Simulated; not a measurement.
**The cluster S₃− (doublet): a spread of methods and bases**

How do the results and run time of the cluster S₃− (doublet) respond when the settings are drawn wide?

Method: the settings change from run to run; program: unnamed code, Gaussian basis.

1 further run of the same task is left out (set aside as unsound or not needed). Runs told in other sessions of the task aren't counted.

## 1. The molecule

The geometry comes from an earlier relaxation with r2SCAN-D4 in a triple-zeta def2 set; it is a stationary point.

3 atoms, charge -1, spin multiplicity 2.

Atoms are counted from 1 here; the program's logs count them from 0.

Bond lengths: S1–S3 1.996 Å, S2–S3 1.996 Å. Angles: S1–S3–S2 115.9°.

## 2. BHLYP/def2-TZVPP

Set apart from the defaults: restricted open-shell orbitals, D3(BJ) dispersion.

in.yaml

```yaml
crystal:
  periodic: [false, false, false]
  atoms:
    - {symbol: S, position_ang: [1.694245, 0.339768, 0.015929]}
    - {symbol: S, position_ang: [-1.417065, -0.988968, 0.008936]}
    - {symbol: S, position_ang: [-0.277180, 0.649190, -0.024875]}
basis:
  gaussian: {orbitals: def2-TZVPP}
total_charge: -1
magnetization: {spin_polarized: false, initial_magnetization: 1}
hamiltonian: {xc: {name: BHLYP}, dispersion: d3bj}
scf: {omitted_lower_state_checks: [starts]}
```

The run is started by

```bash
$ dft run in.yaml --threads 4 --pin off --events-out ev --progress --plain --max-ram 3916MiB
```

Output:

```text
Functional definition: BHLYP
  name "BHLYP"
  cite "Becke, J. Chem. Phys. 98, 1372 (1993) doi:10.1063/1.464304"
  cite "Becke, Phys. Rev. A 38, 3098 (1988) doi:10.1103/PhysRevA.38.3098"
  cite "Lee, Yang & Parr, Phys. Rev. B 37, 785 (1988) doi:10.1103/PhysRevB.37.785"
  parameter a = 0.5
  exchange = (1 - a)*b88_x + a*exact_x
  correlation = lyp_c
these checks for a lower state are left out or cut short: starts
1005 factors; their error is unknown
mean field evaluation 1: about -32506.3548 eV, gradient 2.8e1 eV
mean field evaluation 2: about -32504.1081 eV, gradient 4.1e1 eV
mean field evaluation 4: about -32508.4998 eV, gradient 1.2e0 eV
mean field evaluation 8: about -32508.5718 eV, gradient 3.6e-2 eV
mean field evaluation 16: about -32506.4211 eV, gradient 2.8e1 eV
mean field -32508.57176765 eV, -1194.6679773599 hartree, gradient 2.9e-5 eV, S^2 0.750000; 0 other end points of the search recorded, 0 dependent functions left out
reference -32508.57190312 eV, -1194.6679823381 hartree; 25, 24 occupied and 101, 102 virtual orbitals, 1005 factors
Total energy: -32508.74378705 eV, -1194.6742989560 hartree
Checks for a lower state left out: starts
```

Wall time 1.3 s (4 threads of Arm Neoverse V1, shared host).

## 3. LC-wPBE/aug-pcseg-2

Set apart from the defaults: charge 0, multiplicity 1, a grid of angular degree 47, finite nuclei.

in.yaml

```yaml
crystal:
  periodic: [false, false, false]
  atoms:
    - {symbol: S, position_ang: [1.694245, 0.339768, 0.015929]}
    - {symbol: S, position_ang: [-1.417065, -0.988968, 0.008936]}
    - {symbol: S, position_ang: [-0.277180, 0.649190, -0.024875]}
basis:
  gaussian: {orbitals: aug-pcseg-2, final_grid: {core_spheres: 20, valence_spheres: 16, degree: 47}, nuclear_model: gaussian}
hamiltonian: {xc: {name: LC-wPBE}}
scf: {omitted_lower_state_checks: [starts]}
```

The command is unchanged.

Output, cut to the lines that bear on the results:

```text
Functional definition: LC-wPBE
  name "LC-wPBE"
  cite "Vydrov & Scuseria, J. Chem. Phys. 125, 234109 (2006) doi:10.1063/1.2409292"
  cite "Heyd & Scuseria, J. Chem. Phys. 120, 7274 (2004) doi:10.1063/1.1668634"
  cite "Ernzerhof & Perdew, J. Chem. Phys. 109, 3313 (1998) doi:10.1063/1.476928"
  cite "Perdew, Burke & Ernzerhof, Phys. Rev. Lett. 77, 3865 (1996) doi:10.1103/PhysRevLett.77.3865"
  parent pbe
[...]
978 factors; their error is unknown
330 factors; integrals over basis functions are off by at most 5.9e-5 eV
[...]
mean field -32496.90869911 eV, -1194.2393674965 hartree, gradient 2.3e-5 eV, S^2 0.000000; 0 other end points of the search recorded, 0 dependent functions left out
reference -32496.90869912 eV, -1194.2393674968 hartree; 24, 24 occupied and 126, 126 virtual orbitals, 978 factors
Total energy: -32496.90869912 eV, -1194.2393674968 hartree
Checks for a lower state left out: starts
```

It took 1.8 s on 4 threads of Arm Neoverse V1, shared host.

## 4. revPBE/def2-mTZVPP

Set apart from the defaults: charge 0, multiplicity 1, atoms shaken by 0.03 Å, high accuracy.

in.yaml

```yaml
crystal:
  periodic: [false, false, false]
  atoms:
    - {symbol: S, position_ang: [1.667454, 0.373118, 0.005928]}
    - {symbol: S, position_ang: [-1.376148, -0.985106, -0.010004]}
    - {symbol: S, position_ang: [-0.303437, 0.671818, -0.049816]}
basis:
  gaussian: {orbitals: def2-mTZVPP}
hamiltonian: {xc: {name: revPBE}}
accuracy: high
```

Launched as before.

Output:

```text
Functional definition: revPBE
  name "revPBE"
  cite "Zhang & Yang, Phys. Rev. Lett. 80, 890 (1998) doi:10.1103/PhysRevLett.80.890"
  cite "Perdew, Burke & Ernzerhof, Phys. Rev. Lett. 77, 3865 (1996) doi:10.1103/PhysRevLett.77.3865"
  parameter kappa = 1.245
  parameter beta = 0.06672455060314922
  exchange = pbe_x(kappa = kappa, mu = beta*pi^2/3)
  correlation = pbe_c(beta = beta)
1392 factors; integrals over basis functions are off by at most 3.4e-9 eV
mean field evaluation 1: about -32499.5516 eV, gradient 1.9e1 eV
mean field evaluation 2: about -32494.3919 eV, gradient 4.7e1 eV
mean field evaluation 4: about -32499.7766 eV, gradient 1.5e1 eV
mean field evaluation 8: about -32500.6404 eV, gradient 4.1e-1 eV
mean field evaluation 16: about -32500.6409 eV, gradient 3.3e-5 eV
mean field evaluation 32: about -32496.6973 eV, gradient 6.3e-4 eV
mean field -32500.64094487 eV, -1194.3765249983 hartree, gradient 2.0e-8 eV, S^2 0.000000; 3 other end points of the search recorded, 0 dependent functions left out
reference -32500.64094769 eV, -1194.3765251021 hartree; 24, 24 occupied and 57, 57 virtual orbitals, 1392 factors
Total energy: -32500.64094769 eV, -1194.3765251021 hartree
```

It took 1.7 s on 4 threads of Arm Neoverse V1, shared host.

## 5. wB97X-V/def2-TZVPD

This run has a grid of angular degree 47, the search for lower states set to full.

in.yaml

```yaml
crystal:
  periodic: [false, false, false]
  atoms:
    - {symbol: S, position_ang: [1.694245, 0.339768, 0.015929]}
    - {symbol: S, position_ang: [-1.417065, -0.988968, 0.008936]}
    - {symbol: S, position_ang: [-0.277180, 0.649190, -0.024875]}
basis:
  gaussian: {orbitals: def2-TZVPD, final_grid: {core_spheres: 20, valence_spheres: 16, degree: 47}}
total_charge: -1
magnetization: {spin_polarized: true, initial_magnetization: 1}
hamiltonian: {xc: {name: wB97X-V}}
scf: {lower_state_search: full}
output: {forces: true}
```

Launched as before.

Output, cut to the lines that bear on the results:

```text
Functional definition: wB97X-V
  name "wB97X-V"
  cite "Mardirossian & Head-Gordon, Phys. Chem. Chem. Phys. 16, 9904 (2014) doi:10.1039/C3CP54374A"
  cite "Becke, J. Chem. Phys. 107, 8554 (1997) doi:10.1063/1.475007"
  cite "Vydrov & Van Voorhis, J. Chem. Phys. 133, 244103 (2010) doi:10.1063/1.3521275"
[...]
      + integral(e_c_pw_opposite_spin*poly(b97_u_opposite, cos0, cos1)) + vv10(b, c)
888 factors; their error is unknown
178 factors; integrals over basis functions are off by at most 1.1e-4 eV
[...]
mean field -32504.00734076 eV, -1194.5002377654 hartree, gradient 6.0e-5 eV, S^2 0.759092; 5 other end points of the search recorded, 0 dependent functions left out
[...]
reference -32504.00733873 eV, -1194.5002376909 hartree; 25, 24 occupied and 113, 114 virtual orbitals, 888 factors
Total energy: -32504.00733873 eV, -1194.5002376909 hartree
Atom 0 at     1.694245     0.339768     0.015929 Å, force    -0.520965    -0.009269    -0.007907 eV/Å
Atom 1 at    -1.417065    -0.988968     0.008936 Å, force     0.367252     0.370341    -0.005919 eV/Å
Atom 2 at    -0.277180     0.649190    -0.024875 Å, force     0.153712    -0.361072     0.013826 eV/Å
Dipole moment:    -0.090916     0.213035    -0.008161 e Å
```

It took 13 s on 4 threads of Arm Neoverse V1, shared host.

Largest force 0.522 eV/Å, ⟨S²⟩ 0.759.

## 6. The runs in one table

| level | charge | multiplicity | geometry | functions | energy (eV) | time |
| --- | --- | --- | --- | --- | --- | --- |
| BHLYP/def2-TZVPP | -1 | 2 | relaxed | 126 | -32508.744 | 1.3 s |
| LC-wPBE/aug-pcseg-2 | 0 | 1 | relaxed | 150 | -32496.909 | 1.8 s |
| revPBE/def2-mTZVPP | 0 | 1 | shaken | 81 | -32500.641 | 1.7 s |
| wB97X-V/def2-TZVPD | -1 | 2 | relaxed | 138 | -32504.007 | 13 s |

## 7. Outcome

| quantity | value |
| --- | --- |
| runs | 4 |
| quickest | BHLYP/def2-TZVPP, 1.3 s |
| slowest | wB97X-V/def2-TZVPD, 13 s |
| spread of total energies, same state and geometry | 4.7 eV |

wB97X-V/def2-TZVPD took 10 times as long as BHLYP/def2-TZVPP. The jobs differ in tasks and options as well as level. The totals spread over 5 eV; they can't be compared across methods or bases. At the r2SCAN-D4/def2-TZVPD geometry and in the same state, the sound runs without point charges leave forces up to 0.52 eV/Å (wB97X-V/def2-TZVPD).
